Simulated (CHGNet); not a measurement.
Zinc-blende AlAs

These are the machine-learned potential CHGNet-r²SCAN (trained on r²SCAN data) values and carry that method's errors.

Cell (relaxed at this level):

```
CELL_PARAMETERS angstrom
      0.00000     2.83507     2.83507
      2.83507     0.00000     2.83507
      2.83507     2.83507     0.00000
ATOMIC_POSITIONS crystal
  Al 0.00000 0.00000 0.00000
  As 0.75000 0.75000 0.75000
```

```
Property                            Result
---------------------------  -------------
lattice parameter a                5.670 Å
equilibrium volume per atom  22.79 Å³/atom
```

Measured, for comparison: lattice constant a 5.649 Å, equilibrium volume per atom 22.53 Å³/atom (static lattice: zero-point anharmonic expansion removed; as tabulated in Mejia-Rodriguez and Trickey (2018), arXiv:1807.09216). Computed (rounded) less measured: lattice constant a +0.4 %, equilibrium volume per atom +1.2 %.

A machine-learned potential is trained on density-functional data: it inherits that level's misses and adds fitting errors of its own.
